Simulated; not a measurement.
# AlH₃+ (doublet): PBE0, B3LYP over a scan of the distance Al1–H3, cc-pVDZ, part 2 of 3

Gaussian basis; cc-pVDZ, all electrons in the functionals. The steps go on from the part before.

## Step 8: PBE0, 2.513 Å

File in.yaml:

```yaml
crystal:
  periodic: [false, false, false]
  atoms:
    - {symbol: Al, position_ang: [0.000000, 0.053676, -0.031812]}
    - {symbol: H, position_ang: [0.000000, 0.222718, -1.583010]}
    - {symbol: H, position_ang: [0.000000, 0.325921, 2.466398]}
    - {symbol: H, position_ang: [0.000000, -1.985496, -0.031812]}
basis:
  gaussian: {orbitals: cc-pVDZ}
total_charge: 1
magnetization: {spin_polarized: true, initial_magnetization: 1}
hamiltonian: {xc: {name: PBE0}}
output: {orbitals: {seedname: orbitals}}
```

Run with:

```sh
> dft run in.yaml --threads 1 --pin off --events-out ev --progress --plain --max-ram 2393MiB
```

Output, shortened:

```text
Functional definition: PBE0
  name "PBE0"
  cite "Adamo & Barone, J. Chem. Phys. 110, 6158 (1999) doi:10.1063/1.478522"
  cite "Perdew, Burke & Ernzerhof, Phys. Rev. Lett. 77, 3865 (1996) doi:10.1103/PhysRevLett.77.3865"
  parent pbe
[...]
308 factors; integrals over basis functions are off by at most 1.6e-3 eV
[...]
mean field -6629.10232410 eV, -243.6150170438 hartree, gradient 7.2e-5 eV, S^2 0.982342; 2 other end points of the search recorded, 0 dependent functions left out
reference -6629.10235327 eV, -243.6150181156 hartree; 8, 7 occupied and 25, 26 virtual orbitals, 308 factors
Total energy: -6629.10235327 eV, -243.6150181156 hartree
```

Run time: 0.81 s. Hardware: 1 thread of Arm Neoverse V1, shared host.

From the report: ⟨S²⟩ of the determinant 0.982 (pure doublet: 0.75).

From 1.560 Å: +1.941 eV.

## Step 9: PBE0, 2.820 Å

File in.yaml:

```yaml
crystal:
  periodic: [false, false, false]
  atoms:
    - {symbol: Al, position_ang: [0.000000, 0.052559, -0.042064]}
    - {symbol: H, position_ang: [0.000000, 0.221601, -1.593262]}
    - {symbol: H, position_ang: [0.000000, 0.358062, 2.761339]}
    - {symbol: H, position_ang: [0.000000, -1.986613, -0.042064]}
basis:
  gaussian: {orbitals: cc-pVDZ}
total_charge: 1
magnetization: {spin_polarized: true, initial_magnetization: 1}
hamiltonian: {xc: {name: PBE0}}
output: {forces: true, orbitals: {seedname: orbitals}}
```

Launched as before.

Output:

```text
Functional definition: PBE0
  name "PBE0"
  cite "Adamo & Barone, J. Chem. Phys. 110, 6158 (1999) doi:10.1063/1.478522"
  cite "Perdew, Burke & Ernzerhof, Phys. Rev. Lett. 77, 3865 (1996) doi:10.1103/PhysRevLett.77.3865"
  parent pbe
  parameter a = 0.25
  parameter kappa = 0.804
  parameter beta = 0.06672455060314922
  exchange = (1 - a)*pbe_x(kappa = kappa, mu = beta*pi^2/3) + a*exact_x
  correlation = pbe_c(beta = beta)
308 factors; integrals over basis functions are off by at most 1.6e-3 eV
mean field evaluation 1: about -6626.5290 eV, gradient 1.1e1 eV
mean field evaluation 2: about -6622.7159 eV, gradient 1.8e1 eV
mean field evaluation 4: about -6628.6844 eV, gradient 1.3e0 eV
mean field evaluation 8: about -6628.7964 eV, gradient 1.6e-1 eV
mean field evaluation 16: about -6628.7957 eV, gradient 2.8e-4 eV
mean field evaluation 32: about -6628.7957 eV, gradient 2.1e-5 eV
mean field -6628.79571141 eV, -243.6037492352 hartree, gradient 1.2e-5 eV, S^2 1.051605; 5 other end points of the search recorded, 0 dependent functions left out
the calculation of the forces begins
reference -6628.79574157 eV, -243.6037503437 hartree; 8, 7 occupied and 25, 26 virtual orbitals, 308 factors
Total energy: -6628.79574157 eV, -243.6037503437 hartree
Atom 0 at     0.000000     0.052559    -0.042064 Å, force    -0.000000    -2.455634     0.344339 eV/Å
Atom 1 at     0.000000     0.221601    -1.593262 Å, force     0.000000     1.020243    -0.391836 eV/Å
Atom 2 at     0.000000     0.358062     2.761339 Å, force     0.000000    -0.070229    -0.689387 eV/Å
Atom 3 at     0.000000    -1.986613    -0.042064 Å, force     0.000000     1.505620     0.736884 eV/Å
Dipole moment:    -0.000000     0.195264     0.329592 e Å
```

Run time: 2 s. Hardware: 1 thread of Arm Neoverse V1, shared host.

From the report: ⟨S²⟩ of the determinant 1.052 (pure doublet: 0.75).

From 1.560 Å: +2.247 eV.

The fields below are evaluated on a grid from the run's orbitals.

Frontier orbitals at PBE0/cc-pVDZ (alpha spin), with the share of their density that lies nearest to each atom:

```csv
orbital,energy (eV),lies on
HOMO,-14.84,H4 59 %; H2 20 %; Al1 12 %
LUMO,-9.90,Al1 59 %; H2 20 %; H3 16 %
```

ELF in a plane through or near 4 of the atoms.

Values, 10 rows by 14 columns:
```
0.00 0.00 0.00 0.00 0.00 0.00 0.00 0.00 0.00 0.00 0.00 0.00 0.00 0.00
0.00 0.00 0.00 0.00 0.00 0.02 0.18 0.03 0.00 0.00 0.00 0.00 0.00 0.00
0.00 0.00 0.00 0.00 0.11 0.98 1.00 0.97 0.16 0.00 0.00 0.00 0.00 0.00
0.00 0.00 0.00 0.00 0.21 0.99 1.00 0.99 0.35 0.02 0.07 0.03 0.00 0.00
0.00 0.00 0.00 0.00 0.01 0.19 0.85 0.88 0.74 0.21 1.00 0.98 0.22 0.00
0.00 0.00 0.01 0.85 0.99 0.89 0.70 0.43 0.77 0.70 1.00 1.00 0.78 0.00
0.00 0.00 0.02 0.98 1.00 1.00 0.07 0.07 0.79 0.52 1.00 1.00 0.33 0.00
0.00 0.00 0.00 0.40 0.98 0.99 0.76 0.26 0.21 0.08 0.31 0.08 0.00 0.00
0.00 0.00 0.00 0.00 0.03 0.07 0.02 0.00 0.00 0.00 0.00 0.00 0.00 0.00
0.00 0.00 0.00 0.00 0.00 0.00 0.00 0.00 0.00 0.00 0.00 0.00 0.00 0.00
```
The map spans 10.3 Å across and 8.3 Å up, centred on the molecule. Atoms in the plane (x, y in Å): Al1 (-0.2, -0.4), H2 (-1.7, -0.9), H3 (2.6, -0.3), H4 (-0.6, 1.6).

On the surface of density 0.002 e/bohr³ the electrostatic potential runs from 4.87 to 9.93 V.

The spin density lies nearest to H3 46 %; H4 29 %; Al1 15 % (beta excess); H2 10 % (beta excess).

## Step 10: PBE0, 3.411 Å

File in.yaml:

```yaml
crystal:
  periodic: [false, false, false]
  atoms:
    - {symbol: Al, position_ang: [0.000000, 0.050408, -0.061800]}
    - {symbol: H, position_ang: [0.000000, 0.219450, -1.612998]}
    - {symbol: H, position_ang: [0.000000, 0.419937, 3.329124]}
    - {symbol: H, position_ang: [0.000000, -1.988764, -0.061800]}
basis:
  gaussian: {orbitals: cc-pVDZ}
total_charge: 1
magnetization: {spin_polarized: true, initial_magnetization: 1}
hamiltonian: {xc: {name: PBE0}}
output: {orbitals: {seedname: orbitals}}
```

The command is unchanged.

Output, shortened:

```text
Functional definition: PBE0
  name "PBE0"
  cite "Adamo & Barone, J. Chem. Phys. 110, 6158 (1999) doi:10.1063/1.478522"
  cite "Perdew, Burke & Ernzerhof, Phys. Rev. Lett. 77, 3865 (1996) doi:10.1103/PhysRevLett.77.3865"
  parent pbe
[...]
308 factors; integrals over basis functions are off by at most 1.6e-3 eV
[...]
mean field -6628.55412376 eV, -243.5948710530 hartree, gradient 2.0e-5 eV, S^2 1.077693; 4 other end points of the search recorded, 0 dependent functions left out
reference -6628.55415565 eV, -243.5948722249 hartree; 8, 7 occupied and 25, 26 virtual orbitals, 308 factors
Total energy: -6628.55415565 eV, -243.5948722249 hartree
```

Wall time 2 s (1 thread of Arm Neoverse V1, shared host).

From the report: ⟨S²⟩ of the determinant 1.078 (pure doublet: 0.75).

From 1.560 Å: +2.489 eV.

The fields below are evaluated on a grid from the run's orbitals.

Frontier orbitals at PBE0/cc-pVDZ (alpha spin), with the share of their density that lies nearest to each atom:

| orbital | energy (eV) | lies on |
| --- | --- | --- |
| HOMO-1 | -14.77 | H4 60 %; H2 27 %; Al1 13 % |
| HOMO | -13.92 | H3 94 % |
| LUMO | -10.29 | Al1 64 %; H2 21 %; H3 9 % |

ELF in a plane through or near 4 of the atoms.

Ten even steps from '0' (0.00) to '9' (1.00):
```
0000000000000000000000000000
0000000000000000000000000000
0000000000011000000000000000
0000000002799840000000000000
0000000018999994000000000000
0000000039999996000000000000
0000000029999997100012100000
0000000003999998300289841000
0000000000368899400899996000
0000000343211039612999999200
0000006999606716623999999200
0000008999837714622999999200
0000019999970116611899996000
0000007999996446300499841000
0000002899998532100022100000
0000000157763100000000000000
0000000000000000000000000000
0000000000000000000000000000
0000000000000000000000000000
0000000000000000000000000000
```
The map spans 11.2 Å across and 8.3 Å up, centred on the molecule. Atoms in the plane (x, y in Å): Al1 (-0.4, -0.4), H2 (-1.9, -0.9), H3 (3.0, -0.2), H4 (-0.7, 1.6).

log10 of the density (e/Å³) in the same plane.

Ten even steps from '0' (-4.0) to '9' (1.4):
```
0000000000000000000000000000
0000000000011100000000000000
0000000001222211000000000000
0000000012333322100000000000
0000000123445433210000000000
0000000124566543221111100000
0000000134567654322222211000
0000001234566654333333322100
0000001234566655443455433200
0000012345566665444566543210
0000023456669975544567643210
0000123567779975444566543210
0000123567766655443455433200
0000023456665554333333322100
0000012344554443322222211000
0000001233333332211111100000
0000000122222211000000000000
0000000001111000000000000000
0000000000000000000000000000
0000000000000000000000000000
```
The map spans 11.2 Å across and 8.3 Å up, centred on the molecule. Atoms in the plane (x, y in Å): Al1 (-0.4, -0.4), H2 (-1.9, -0.9), H3 (3.0, -0.2), H4 (-0.7, 1.6).

On the surface of density 0.002 e/bohr³ the electrostatic potential runs from 4.03 to 10.19 V.

The spin density lies nearest to H3 49 %; H4 25 %; Al1 16 % (beta excess); H2 10 % (beta excess).

## Step 11: PBE0, 4.190 Å

File in.yaml:

```yaml
crystal:
  periodic: [false, false, false]
  atoms:
    - {symbol: Al, position_ang: [0.000000, 0.047573, -0.087814]}
    - {symbol: H, position_ang: [0.000000, 0.216615, -1.639012]}
    - {symbol: H, position_ang: [0.000000, 0.501494, 4.077526]}
    - {symbol: H, position_ang: [0.000000, -1.991599, -0.087814]}
basis:
  gaussian: {orbitals: cc-pVDZ}
total_charge: 1
magnetization: {spin_polarized: true, initial_magnetization: 1}
hamiltonian: {xc: {name: PBE0}}
output: {orbitals: {seedname: orbitals}}
```

Launched as before.

Output, shortened:

```text
Functional definition: PBE0
  name "PBE0"
  cite "Adamo & Barone, J. Chem. Phys. 110, 6158 (1999) doi:10.1063/1.478522"
  cite "Perdew, Burke & Ernzerhof, Phys. Rev. Lett. 77, 3865 (1996) doi:10.1103/PhysRevLett.77.3865"
  parent pbe
[...]
308 factors; integrals over basis functions are off by at most 1.6e-3 eV
[...]
mean field -6628.45507506 eV, -243.5912310801 hartree, gradient 1.0e-5 eV, S^2 1.101044; 7 other end points of the search recorded, 0 dependent functions left out
reference -6628.45510975 eV, -243.5912323550 hartree; 8, 7 occupied and 25, 26 virtual orbitals, 308 factors
Total energy: -6628.45510975 eV, -243.5912323550 hartree
```

Wall time 2.2 s (1 thread of Arm Neoverse V1, shared host).

From the report: ⟨S²⟩ of the determinant 1.101 (pure doublet: 0.75).

From 1.560 Å: +2.588 eV.

## Step 12: PBE0, 5.419 Å

File in.yaml:

```yaml
crystal:
  periodic: [false, false, false]
  atoms:
    - {symbol: Al, position_ang: [0.000000, 0.043101, -0.128856]}
    - {symbol: H, position_ang: [0.000000, 0.212143, -1.680054]}
    - {symbol: H, position_ang: [0.000000, 0.630165, 5.258251]}
    - {symbol: H, position_ang: [0.000000, -1.996071, -0.128856]}
basis:
  gaussian: {orbitals: cc-pVDZ}
total_charge: 1
magnetization: {spin_polarized: true, initial_magnetization: 1}
hamiltonian: {xc: {name: PBE0}}
output: {forces: true, orbitals: {seedname: orbitals}}
```

Same command.

Output:

```text
Functional definition: PBE0
  name "PBE0"
  cite "Adamo & Barone, J. Chem. Phys. 110, 6158 (1999) doi:10.1063/1.478522"
  cite "Perdew, Burke & Ernzerhof, Phys. Rev. Lett. 77, 3865 (1996) doi:10.1103/PhysRevLett.77.3865"
  parent pbe
  parameter a = 0.25
  parameter kappa = 0.804
  parameter beta = 0.06672455060314922
  exchange = (1 - a)*pbe_x(kappa = kappa, mu = beta*pi^2/3) + a*exact_x
  correlation = pbe_c(beta = beta)
308 factors; integrals over basis functions are off by at most 1.6e-3 eV
mean field evaluation 1: about -6621.7733 eV, gradient 1.1e1 eV
mean field evaluation 2: about -6608.0588 eV, gradient 2.1e1 eV
mean field evaluation 4: about -6611.7200 eV, gradient 1.8e1 eV
mean field evaluation 8: about -6623.1752 eV, gradient 4.2e0 eV
mean field evaluation 16: about -6628.4205 eV, gradient 7.5e-2 eV
mean field evaluation 32: about -6622.7833 eV, gradient 5.8e0 eV
mean field evaluation 64: about -6628.4206 eV, gradient 4.7e-4 eV
mean field -6628.42055673 eV, -243.5899625550 hartree, gradient 4.1e-6 eV, S^2 1.116947; 11 other end points of the search recorded, 0 dependent functions left out
the calculation of the forces begins
reference -6628.42059413 eV, -243.5899639293 hartree; 8, 7 occupied and 25, 26 virtual orbitals, 308 factors
Total energy: -6628.42059413 eV, -243.5899639293 hartree
Atom 0 at     0.000000     0.043101    -0.128856 Å, force    -0.000000    -2.836860    -0.368712 eV/Å
Atom 1 at     0.000000     0.212143    -1.680054 Å, force     0.000000     1.160685    -0.466718 eV/Å
Atom 2 at     0.000000     0.630165     5.258251 Å, force     0.000000    -0.000804    -0.008491 eV/Å
Atom 3 at     0.000000    -1.996071    -0.128856 Å, force     0.000000     1.676979     0.843922 eV/Å
Dipole moment:    -0.000000     0.181749    -0.034582 e Å
```

Run time: 3.4 s. Hardware: 1 thread of Arm Neoverse V1, shared host.

From the report: ⟨S²⟩ of the determinant 1.117 (pure doublet: 0.75).

From 1.560 Å: +2.622 eV.

## Step 13: B3LYP, 1.243 Å

File in.yaml:

```yaml
crystal:
  periodic: [false, false, false]
  atoms:
    - {symbol: Al, position_ang: [0.000000, 0.058298, 0.010599]}
    - {symbol: H, position_ang: [0.000000, 0.227340, -1.540599]}
    - {symbol: H, position_ang: [0.000000, 0.192958, 1.246283]}
    - {symbol: H, position_ang: [0.000000, -1.980874, 0.010599]}
basis:
  gaussian: {orbitals: cc-pVDZ}
total_charge: 1
magnetization: {spin_polarized: true, initial_magnetization: 1}
hamiltonian: {xc: {name: B3LYP}}
```

Same command.

Output, shortened:

```text
Functional definition: B3LYP
  name "B3LYP"
  cite "Stephens, Devlin, Chabalowski & Frisch, J. Phys. Chem. 98, 11623 (1994) doi:10.1021/j100096a001"
  cite "Becke, Phys. Rev. A 38, 3098 (1988) doi:10.1103/PhysRevA.38.3098"
  cite "Lee, Yang & Parr, Phys. Rev. B 37, 785 (1988) doi:10.1103/PhysRevB.37.785"
  cite "Vosko, Wilk & Nusair, Can. J. Phys. 58, 1200 (1980) doi:10.1139/p80-159"
[...]
308 factors; integrals over basis functions are off by at most 1.6e-3 eV
[...]
mean field -6633.82155437 eV, -243.7884455574 hartree, gradient 4.1e-5 eV, S^2 0.752418; 0 other end points of the search recorded, 0 dependent functions left out
reference -6633.82176803 eV, -243.7884534092 hartree; 8, 7 occupied and 25, 26 virtual orbitals, 308 factors
Total energy: -6633.82176803 eV, -243.7884534092 hartree
```

Run time: 0.72 s. Hardware: 1 thread of Arm Neoverse V1, shared host.

From the report: ⟨S²⟩ of the determinant 0.752 (pure doublet: 0.75).

## Step 14: B3LYP, 1.411 Å

File in.yaml:

```yaml
crystal:
  periodic: [false, false, false]
  atoms:
    - {symbol: Al, position_ang: [0.000000, 0.057687, 0.004988]}
    - {symbol: H, position_ang: [0.000000, 0.226729, -1.546210]}
    - {symbol: H, position_ang: [0.000000, 0.210546, 1.407684]}
    - {symbol: H, position_ang: [0.000000, -1.981485, 0.004988]}
basis:
  gaussian: {orbitals: cc-pVDZ}
total_charge: 1
magnetization: {spin_polarized: true, initial_magnetization: 1}
hamiltonian: {xc: {name: B3LYP}}
```

Same command.

Output, shortened:

```text
Functional definition: B3LYP
  name "B3LYP"
  cite "Stephens, Devlin, Chabalowski & Frisch, J. Phys. Chem. 98, 11623 (1994) doi:10.1021/j100096a001"
  cite "Becke, Phys. Rev. A 38, 3098 (1988) doi:10.1103/PhysRevA.38.3098"
  cite "Lee, Yang & Parr, Phys. Rev. B 37, 785 (1988) doi:10.1103/PhysRevB.37.785"
  cite "Vosko, Wilk & Nusair, Can. J. Phys. 58, 1200 (1980) doi:10.1139/p80-159"
[...]
308 factors; integrals over basis functions are off by at most 1.6e-3 eV
[...]
mean field -6634.77678876 eV, -243.8235497737 hartree, gradient 5.9e-5 eV, S^2 0.752573; 0 other end points of the search recorded, 0 dependent functions left out
reference -6634.77700401 eV, -243.8235576839 hartree; 8, 7 occupied and 25, 26 virtual orbitals, 308 factors
Total energy: -6634.77700401 eV, -243.8235576839 hartree
```

Run time: 0.69 s. Hardware: 1 thread of Arm Neoverse V1, shared host.

From the report: ⟨S²⟩ of the determinant 0.753 (pure doublet: 0.75).

[end of part 2 of 3]
